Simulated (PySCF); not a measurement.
# CO (SMILES [C-]#[O+]): r2SCAN/aug-cc-pVTZ

Aim: the vertical ionisation energy of CO at r2SCAN/aug-cc-pVTZ, from 2 runs. The job is set up through a Python script.

Program for the calculation: PySCF 2.14.0.

2 further runs of the same task are left out: 2 set aside as unsound or not needed. Runs told in other sessions of the task aren't counted.

**Experimental background.**

NIST CCCBDB quotes, for the gas: vertical ionisation energy 14.01 eV; dipole moment 0.11 D.

The runs below are set against these values where they give the same quantity.

### Step 1. Starting point

CO has 2 atoms, charge 0, and is taken as a singlet. SMILES: `[C-]#[O+]`. The shape is that of a PBE0-D4/def2-TZVP optimisation.

Bond lengths: C1–O2 1.123 Å.

### Step 2. A single-point energy at r2SCAN/aug-cc-pVTZ

job.py

```python
from pyscf import gto, dft

mol = gto.M(
    atom=[
    ('C', (0.479900, -0.155100, 0.247200)),
    ('O', (-0.479900, 0.155100, -0.247200)),
],
    charge=0,
    max_memory=1860,
    spin=0,
    basis='aug-cc-pvtz',
    verbose=3,
)

mf = dft.RKS(mol, xc='r2scan')
mf.conv_tol = 1e-10
mf.grids.level = 5
mf.kernel()
if not mf.converged:
    mf = mf.newton().run(mf.mo_coeff, mf.mo_occ)

etot = mf.e_tot
print('Final energy', etot)
```

The run is started by

```bash
$ OMP_NUM_THREADS=1 python job.py
```

Output:

```text
converged SCF energy = -113.295195999797
Final energy -113.29519599979662
```

Wall time 15 s (1 thread of Arm Neoverse N1, shared host); peak memory 0.47 GiB.

### Step 3. The doublet cation, same level

input.py

```python
from pyscf import gto, dft

mol = gto.Mole()
mol.atom = 'C 0.479900 -0.155100 0.247200; O -0.479900 0.155100 -0.247200'
mol.verbose = 3
mol.max_memory = 1860
mol.basis = 'aug-cc-pvtz'
mol.charge = 1
mol.spin = 1
mol.build()

calc0 = dft.UKS(mol)
calc0.xc = 'r2scan'
calc0.grids.level = 5
calc0.conv_tol = 1e-10
calc0.kernel()
if not calc0.converged:
    calc0 = calc0.newton().run(calc0.mo_coeff, calc0.mo_occ)

energy = calc0.e_tot
print('E = %.10f Eh' % energy)
```

The run is started by

```bash
$ OMP_NUM_THREADS=1 python input.py
```

Output:

```text
WARN: HOMO -0.355727393425605 >= LUMO -0.355727393425603

converged SCF energy = -112.786628345693  <S^2> = 0.77998523  2S+1 = 2.0297638
E = -112.7866283457 Eh
```

Run time: 34 s. Hardware: 1 thread of Arm Neoverse N1, shared host; peak memory 0.48 GiB.

### Step 4. Outcome

At r2SCAN/aug-cc-pVTZ:

| quantity | value |
| --- | --- |
| singlet CO: total energy | -113.29520 Eh |
| singlet CO: dipole moment | 0.18 D |
| singlet CO: HOMO energy | -9.46 eV |
| singlet CO: LUMO energy | -1.63 eV |
| singlet CO: HOMO–LUMO gap | 7.83 eV |
| doublet cation: total energy | -112.78663 Eh |
| doublet cation: HOMO energy (highest over α and β) | -22.32 eV |
| doublet cation: LUMO energy (lowest over α and β) | -17.41 eV |
| doublet cation: ⟨S²⟩ | 0.780 |
| vertical ionisation energy (to the doublet cation) | 13.839 eV |

What this shows: The vertical ionisation energy comes to 13.84 eV (319 kcal/mol). −ε(HOMO) before ionisation, 9.46 eV, is 4.38 eV below this ionisation energy. The measured vertical value is 14.01 eV (NIST CCCBDB): this level is 0.17 eV (1.2 %) too low. At r2SCAN/aug-cc-pVTZ: Experiment gives 0.11 D for the dipole moment (NIST CCCBDB), so the computed value is 0.07 D (67 %) too high.
